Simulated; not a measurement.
# Al₂H (doublet): trial inputs and their diagnosis at distance Al1–H3 = 1.737 Å

5 inputs are run for Al₂H (doublet) as typed; the log has to tell whether the result can be used and what must change.

Program: an electronic-structure code, Gaussian basis. Level of theory: the settings change from run to run. These are calculated values, not measurements.

### Step 1. The system

The geometry derives from a PBE0/def2-TZVP stationary point (not a proven minimum). One bond is set to the value named and the two fragments are kept rigid.

3 atoms, charge 0, spin multiplicity 2.

Atoms are counted from 1 here; the program's logs count them from 0.

Bond lengths: Al1–Al2 2.677 Å, Al1–H3 1.737 Å. Angles: Al2–Al1–H3 180.0°.

### Step 2. Input 1

in.yaml reads:

```yaml
crystal:
  periodic: [false, false, false]
  atoms:
    - {symbol: Al, position_ang: [0.000000, 0.000000, 0.313313]}
    - {symbol: Al, position_ang: [0.000000, 0.000000, -2.363625]}
    - {symbol: H, position_ang: [0.000000, 0.000000, 2.050313]}
basis:
  gaussian: {orbitals: 6-31G}
magnetization: {spin_polarized: false, initial_magnetization: 1}
correlation: {method: fic_nevpt4_sd, electrons: all, active_space: {window: {electrons: 1, orbitals: 3}, states: [{multiplicity: 2, weights: [1, 1, 0.5, 1]}], root: 0}}
```

On the command line:

```console
dft run in.yaml --threads 1 --pin off --events-out ev --progress --plain --max-ram 2393MiB
```

Output:

```text
Functional definition: HF
  name "HF"
  cite "Fock, Z. Phys. 61, 126 (1930) doi:10.1007/BF01340294"
  parent pbe
  exchange = exact_x
  correlation = 0
539 factors; integrals over basis functions are off by at most 1.2e-7 eV
mean field evaluation 1: about -13177.7360 eV, gradient 6.7e0 eV
mean field evaluation 2: about -13177.7385 eV, gradient 6.7e0 eV
mean field evaluation 4: about -13178.2136 eV, gradient 8.5e-1 eV
mean field evaluation 8: about -13178.2368 eV, gradient 2.6e-2 eV
mean field evaluation 16: about -13178.2363 eV, gradient 1.1e-1 eV
mean field evaluation 32: about -13178.2338 eV, gradient 4.5e-1 eV
mean field -13178.23683673 eV, -484.2912712200 hartree, gradient 3.4e-6 eV, S^2 0.750000; 4 other end points of the search recorded, 0 dependent functions left out
reference -13178.23683673 eV, -484.2912712200 hartree; 14, 13 occupied and 14, 15 virtual orbitals, 539 factors
Error: 4 states are sought, and the space of determinants holds 3 states of this symmetry and spin
```

It took 0.27 s on 1 thread of Intel Xeon Platinum 8488C, shared host.

What is wrong: The run stopped with an error. It says: «4 states are sought, and the space of determinants holds 3 states of this symmetry and spin». Cure: ask for fewer states or enlarge the space.

### Step 3. Input 2

in.yaml reads:

```yaml
crystal:
  periodic: [false, false, false]
  atoms:
    - {symbol: Al, position_ang: [0.000000, 0.000000, 0.313313]}
    - {symbol: Al, position_ang: [0.000000, 0.000000, -2.363625]}
    - {symbol: H, position_ang: [0.000000, 0.000000, 2.050313]}
basis:
  gaussian: {orbitals: "6-31++G**"}
magnetization: {spin_polarized: false, initial_magnetization: 1}
correlation: {method: sc_nevpt2, electrons: outside_noble_gas}
scf: {omitted_lower_state_checks: [cluster_reference]}
output: {forces: true}
```

Launched as before.

Output:

```text
Error: this correlation method needs an active space: name one as the reference
```

Run time: 0.03 s. Hardware: 1 thread of Intel Xeon Platinum 8488C, shared host.

Diagnosis: The run was refused. This method needs an active space and has none. Fix: add an active_space block.

### Step 4. Input 3

in.yaml reads:

```yaml
crystal:
  periodic: [false, false, false]
  atoms:
    - {symbol: Al, position_ang: [0.000000, 0.000000, -2.363625]}
    - {symbol: Al, position_ang: [0.000000, 0.000000, -2.363625]}
    - {symbol: H, position_ang: [0.000000, 0.000000, 2.050313]}
basis:
  gaussian: {orbitals: STO-3G, point_charges: [{charge: 1.00, position_ang: [3.019, 0.938, 0.973]}]}
magnetization: {spin_polarized: false, initial_magnetization: 1}
correlation: {method: fci, electrons: outside_noble_gas}
```

Same command.

Output:

```text
Error: two nuclei lie on one point
```

Run time: 0.03 s. Hardware: 1 thread of Intel Xeon Platinum 8488C, shared host.

**Diagnosis.** The run was refused. One atom lies on top of another. The shortest distance is 0.00 Å, against 1.74 Å in the geometry of step 1. To mend it, restore its position. The input holds other settings too (beside a point charge).

### Step 5. Input 4

in.yaml reads:

```yaml
crystal:
  periodic: [false, false, false]
  atoms:
    - {symbol: Al, position_ang: [0.000000, 0.000000, 0.313313]}
    - {symbol: Al, position_ang: [0.000000, 0.000000, -2.363625]}
    - {symbol: H, position_ang: [0.000000, 0.000000, 2.050313]}
basis:
  gaussian: {orbitals: cc-pVDZ}
correlation: {method: sc_nevpt2, electrons: outside_noble_gas, active_space: {window: {electrons: 3, orbitals: 3}}}
magnetization: {spin_polarized: true, initial_magnetization: 1}
```

Launched as before.

Output:

```text
Error: invalid value for `correlation.active_space`: it starts from restricted Hartree–Fock orbitals; set hamiltonian.xc: hf without magnetization.spin_polarized
```

It took 0.03 s on 1 thread of Intel Xeon Platinum 8488C, shared host.

**Diagnosis.** The run was refused. An active space is asked on unrestricted orbitals. Fix: drop spin_polarized: true.

### Step 6. Input 5

in.yaml reads:

```yaml
crystal:
  periodic: [false, false, false]
  atoms:
    - {symbol: Al, position_ang: [0.000000, 0.000000, 0.592068]}
    - {symbol: Al, position_ang: [0.000000, 0.000000, -4.466542]}
    - {symbol: H, position_ang: [0.000000, 0.000000, 3.874476]}
basis:
  gaussian: {orbitals: cc-pVDZ, point_charges: [{charge: -1.00, position_ang: [4.495, -0.956, 0.300]}]}
magnetization: {spin_polarized: true, initial_magnetization: 1}
correlation: {method: mp2, electrons: outside_noble_gas}
```

The command is unchanged.

Output, shortened:

```text
Functional definition: HF
  name "HF"
  cite "Fock, Z. Phys. 61, 126 (1930) doi:10.1007/BF01340294"
  parent pbe
[...]
408 factors; integrals over basis functions are off by at most 3.9e-4 eV
[...]
mean field -13177.48260227 eV, -484.2635536149 hartree, gradient 3.8e-6 eV, S^2 1.632530; 32 other end points of the search recorded, 0 dependent functions left out
10 core orbitals not correlated: weight in the atoms' cores, before any rotation towards them, 1.000 or more for the frozen orbitals, at most 0.000 for the correlated occupied ones
reference -13177.48260227 eV, -484.2635536149 hartree; 4, 3 occupied and 27, 28 virtual orbitals, 408 factors
second order -1.73980797 eV of doubles, -0.00000000 eV of singles
Total energy: -13179.22241024 eV, -484.3274903784 hartree
```

It took 3.3 s on 1 thread of Intel Xeon Platinum 8488C, shared host.

Diagnosis: The run converged, which proves nothing about the input. The coordinates are scaled by the bohr-ångström factor. The shortest distance is 3.28 Å, against 1.74 Å in the geometry of step 1. Its energy belongs to another geometry. Cure: restore the coordinates in ångström. The input holds other settings too (beside a point charge).

### Step 7. How the runs ended

| input | level | ended | cause | time |
| --- | --- | --- | --- | --- |
| 1 | NEVPT4(SD)(1,3)/6-31G | stopped by an error | 4 states are sought, and the space of determinants holds 3 states of this symmetry and spin | 0.27 s |
| 2 | 'sc_nevpt2'/6-31++G** | refused | this method needs an active space and has none | 0.03 s |
| 3 | FCI/STO-3G | refused | one atom lies on top of another | 0.03 s |
| 4 | NEVPT2(3,3)/cc-pVDZ | refused | an active space is asked on unrestricted orbitals | 0.03 s |
| 5 | MP2 on UHF/cc-pVDZ | converged | the coordinates are scaled by the bohr-ångström factor | 3.3 s |

1 stopped by an error, 3 refused, 1 converged. The input that converges on a wrong geometry or spin is the dangerous one: no error points at it, so geometry and ⟨S²⟩ have to be checked.
